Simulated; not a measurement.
# H2OF (doublet): correlated methods under varied settings at distance O1–H3 along a hydrogen transfer = 1.102 Å

Aim: run H2OF (doublet) at one geometry under a spread of methods and options, and see what each costs and gives.

Computed with an electronic-structure code, Gaussian basis. Level: the settings change from run to run.

10 further runs of the same task are left out: 10 that didn't finish.

## (1) The system

The geometry derives from fragments relaxed apart (PBE0/def2-TZVP) and kept rigid, so it is no stationary point. A hydrogen atom is moved between rigid fragments.

4 atoms, charge 0, spin multiplicity 2.

Atoms are counted from 1 here; the program's logs count them from 0.

Bond lengths: O1–H2 0.960 Å, O1–H3 1.102 Å. Angles: H2–O1–H3 105.1°.

## (2) CASCI(9,5)/6-31G

in.yaml

```yaml
crystal:
  periodic: [false, false, false]
  atoms:
    - {symbol: O, position_ang: [-1.234049, -0.025232, 0.000000]}
    - {symbol: H, position_ang: [-1.483358, 0.901344, 0.000000]}
    - {symbol: H, position_ang: [-0.132049, -0.025232, 0.000000]}
    - {symbol: F, position_ang: [1.124951, -0.025232, 0.000000]}
basis:
  gaussian: {orbitals: 6-31G, fitting: {mean_field: def2-universal-jkfit}}
magnetization: {spin_polarized: false, initial_magnetization: 1}
correlation: {active_space: {window: {electrons: 9, orbitals: 5}, fixed_orbitals: true}}
```

On the command line:

```bash
$ dft run in.yaml --threads 1 --pin off --events-out ev --progress --plain --max-ram 2393MiB
```

Log:

```text
Functional definition: HF
  name "HF"
  cite "Fock, Z. Phys. 61, 126 (1930) doi:10.1007/BF01340294"
  parent pbe
  exchange = exact_x
  correlation = 0
190 factors; integrals over basis functions are off by at most 2.1e-2 eV
mean field evaluation 1: about -4767.5738 eV, gradient 3.4e1 eV
mean field evaluation 2: about -4759.0618 eV, gradient 7.7e1 eV
mean field evaluation 4: about -4769.4128 eV, gradient 1.2e1 eV
mean field evaluation 8: about -4769.7310 eV, gradient 2.1e-1 eV
mean field evaluation 16: about -4769.8528 eV, gradient 1.4e-5 eV
mean field evaluation 32: about -4769.8066 eV, gradient 3.6e0 eV
mean field evaluation 64: about -4769.8066 eV, gradient 3.6e0 eV
mean field -4769.85277404 eV, -175.2888563237 hartree, gradient 2.4e-6 eV, S^2 0.750000; 11 other end points of the search recorded, 0 dependent functions left out
reference -4769.85277404 eV, -175.2888563237 hartree; 10, 9 occupied and 12, 13 virtual orbitals, 190 factors
state -4769.85277404 eV, -175.2888563237 hartree
Total energy: -4769.85277404 eV, -175.2888563237 hartree
```

It took 0.33 s on 1 thread of Arm Neoverse V1, shared host.

From the report: 3 determinants; active occupations 2.00, 2.00, 2.00, 2.00, 1.00. With so small a space the active step adds no correlation: the energy is the mean field's.

## (3) MP2 on UHF/cc-pVDZ

in.yaml

```yaml
crystal:
  periodic: [false, false, false]
  atoms:
    - {symbol: O, position_ang: [-1.234049, -0.025232, 0.000000]}
    - {symbol: H, position_ang: [-1.483358, 0.901344, 0.000000]}
    - {symbol: H, position_ang: [-0.132049, -0.025232, 0.000000]}
    - {symbol: F, position_ang: [1.124951, -0.025232, 0.000000]}
basis:
  gaussian: {orbitals: cc-pVDZ}
magnetization: {spin_polarized: true, initial_magnetization: 1}
hamiltonian: {pseudopotentials: {relativity: none}}
correlation: {method: mp2, electrons: all}
```

The command is unchanged.

Log:

```text
Functional definition: HF
  name "HF"
  cite "Fock, Z. Phys. 61, 126 (1930) doi:10.1007/BF01340294"
  parent pbe
  exchange = exact_x
  correlation = 0
345 factors; integrals over basis functions are off by at most 1.4e-3 eV
mean field evaluation 1: about -4769.3106 eV, gradient 2.5e1 eV
mean field evaluation 2: about -4769.3250 eV, gradient 2.5e1 eV
mean field evaluation 4: about -4771.4782 eV, gradient 2.0e0 eV
mean field evaluation 8: about -4771.5356 eV, gradient 2.8e-1 eV
mean field evaluation 16: about -4771.5373 eV, gradient 1.6e-6 eV
mean field evaluation 32: about -4771.1681 eV, gradient 4.1e0 eV
mean field evaluation 64: about -4771.5373 eV, gradient 4.3e-3 eV
mean field evaluation 96: about -4771.6429 eV, gradient 1.2e-1 eV
mean field -4771.64531865 eV, -175.3547311231 hartree, gradient 5.6e-6 eV, S^2 0.800976; 10 other end points of the search recorded, 0 dependent functions left out
reference -4771.64531865 eV, -175.3547311231 hartree; 10, 9 occupied and 28, 29 virtual orbitals, 345 factors
second order -10.03056417 eV of doubles, -0.00000000 eV of singles
Total energy: -4781.67588282 eV, -175.7233475573 hartree
```

Wall time 0.75 s (1 thread of Arm Neoverse V1, shared host).

From the report: ⟨S²⟩ of the determinant 0.801 (pure doublet: 0.75).

## (4) BCCD on ROHF/cc-pVDZ

in.yaml: that of step 3 with these lines changed.

```diff
@@ -9,4 +9,4 @@
   gaussian: {orbitals: cc-pVDZ}
-magnetization: {spin_polarized: true, initial_magnetization: 1}
-hamiltonian: {pseudopotentials: {relativity: none}}
-correlation: {method: mp2, electrons: all}
+magnetization: {spin_polarized: false, initial_magnetization: 1}
+correlation: {method: bccd, electrons: outside_noble_gas}
+output: {forces: true}
```

Same command.

Log (excerpt; [...] marks lines left out):

```text
Functional definition: HF
  name "HF"
  cite "Fock, Z. Phys. 61, 126 (1930) doi:10.1007/BF01340294"
  parent pbe
[...]
345 factors; integrals over basis functions are off by at most 1.4e-3 eV
[...]
mean field -4771.42001157 eV, -175.3464512407 hartree, gradient 6.4e-6 eV, S^2 0.750000; 7 other end points of the search recorded, 0 dependent functions left out
[...]
determinant -4771.42001157 eV, -175.3464512407 hartree, with singles and doubles -4781.82194684 eV, -175.7287153112 hartree
determinant -4771.29700278 eV, -175.3419307509 hartree, with singles and doubles -4782.19415627 eV, -175.7423937552 hartree
determinant -4771.26703754 eV, -175.3408295488 hartree, with singles and doubles -4781.50826630 eV, -175.7171877636 hartree
determinant -4769.99576366 eV, -175.2941110952 hartree, with singles and doubles -4781.72057690 eV, -175.7249900343 hartree
[...]
2 core orbitals not correlated: weight in the atoms' cores, before any rotation towards them, 1.000 or more for the frozen orbitals, at most 0.000 for the correlated occupied ones
reference -4771.29700278 eV, -175.3419307509 hartree; 8, 7 occupied and 28, 29 virtual orbitals, 345 factors
second order -10.01292824 eV of doubles, -0.14405797 eV of singles
cycle   1  -10.88537670 eV  change    2.8e-2 eV  update   4.0e-2
[...]
cycle  22  -10.90694236 eV  change    1.5e-7 eV  update   4.2e-8
[...]
Total energy: -4782.20394514 eV, -175.7427534897 hartree
Atom 0 at    -1.234049    -0.025232     0.000000 Å, force     1.204349    -0.679171     0.000000 eV/Å
Atom 1 at    -1.483358     0.901344     0.000000 Å, force     0.067909     0.715860     0.000000 eV/Å
Atom 2 at    -0.132049    -0.025232     0.000000 Å, force    -0.554994    -0.260895    -0.000000 eV/Å
Atom 3 at     1.124951    -0.025232     0.000000 Å, force    -0.717263     0.224205    -0.000000 eV/Å
Dipole moment:    -0.167092     0.330740     0.000000 e Å
```

Wall time 13 s (1 thread of Arm Neoverse V1, shared host).

From the report: correlation -10.9069 eV; largest double amplitude 0.05.

## (5) BCCD/cc-pVDZ

in.yaml: that of step 4 with these lines changed.

```diff
@@ -10,3 +10,5 @@
 magnetization: {spin_polarized: false, initial_magnetization: 1}
+hamiltonian: {xc: {name: PBE0}, pseudopotentials: {relativity: scalar}}
 correlation: {method: bccd, electrons: outside_noble_gas}
+scf: {lower_state_search: full}
 output: {forces: true}
```

Launched as before.

Log (excerpt; [...] marks lines left out):

```text
Functional definition: PBE0
  name "PBE0"
  cite "Adamo & Barone, J. Chem. Phys. 110, 6158 (1999) doi:10.1063/1.478522"
  cite "Perdew, Burke & Ernzerhof, Phys. Rev. Lett. 77, 3865 (1996) doi:10.1103/PhysRevLett.77.3865"
  parent pbe
[...]
345 factors; integrals over basis functions are off by at most 1.4e-3 eV
[...]
mean field -4792.01592252 eV, -176.1033370074 hartree, gradient 3.0e-6 eV, S^2 0.750000; 16 other end points of the search recorded, 0 dependent functions left out
[...]
2 core orbitals not correlated: weight in the atoms' cores, before any rotation towards them, 1.000 or more for the frozen orbitals, at most 0.000 for the correlated occupied ones
reference -4774.00872160 eV, -175.4415845796 hartree; 8, 7 occupied and 28, 29 virtual orbitals, 345 factors
second order -11.24351880 eV of doubles, -0.44357165 eV of singles
cycle   1  -11.21997464 eV  change    -1.1e0 eV  update   5.0e-2
[...]
cycle  55  -11.71008728 eV  change   -2.4e-9 eV  update   1.6e-8
WARN: these amplitudes may be one of several solutions (largest doubles amplitude 0.05, level shift 8.48 eV)
[...]
WARN: the results are in doubt because the forces break the atoms' symmetry
Total energy: -4785.71880888 eV, -175.8719223498 hartree
Relativity: scalar
Atom 0 at    -1.234049    -0.025232     0.000000 Å, force     1.201742    -0.680496    -0.000514 eV/Å
Atom 1 at    -1.483358     0.901344     0.000000 Å, force     0.071954     0.713709     0.000000 eV/Å
Atom 2 at    -0.132049    -0.025232     0.000000 Å, force    -0.560364    -0.256925     0.000965 eV/Å
Atom 3 at     1.124951    -0.025232     0.000000 Å, force    -0.713332     0.223712    -0.000451 eV/Å
Dipole moment:    -0.166010     0.330141     0.000022 e Å
In doubt: the forces break the atoms' symmetry
```

Wall time 22 s (1 thread of Arm Neoverse V1, shared host).

From the report: correlation -11.7101 eV; largest double amplitude 0.05. Mind the lines of doubt at the end of the log.

## (6) All runs side by side

Where basis and cores are those of an earlier UCCSDT(Q)/cc-pVDZ run (-4782.4437 eV), and the state is the same kind, the miss against it is given. † marks a result that the program doubts.

```csv
level,correlated,functions,energy (eV),from UCCSDT(Q) (meV),time
"CASCI(9,5)/6-31G",,22,-4769.8528,,0.33 s
MP2 on UHF/cc-pVDZ,all,38,-4781.6759,,0.75 s
BCCD on ROHF/cc-pVDZ,outside noble gas,38,-4782.2039,239.8,13 s
"BCCD/cc-pVDZ (on PBE0 orbitals, relativity set) †",outside noble gas,38,-4785.7188,,22 s
```

## (7) Summary of results

```
quantity                                                    value
    runs                                                        4
quickest                                 CASCI(9,5)/6-31G, 0.33 s
 slowest  BCCD/cc-pVDZ (on PBE0 orbitals, relativity set) †, 22 s
```

**Reading.** Total energies in different bases, with other cores or another treatment of relativity can't be set against each other. BCCD/cc-pVDZ (on PBE0 orbitals, relativity set) † took 65 times as long as CASCI(9,5)/6-31G; the jobs differ in more than the method.
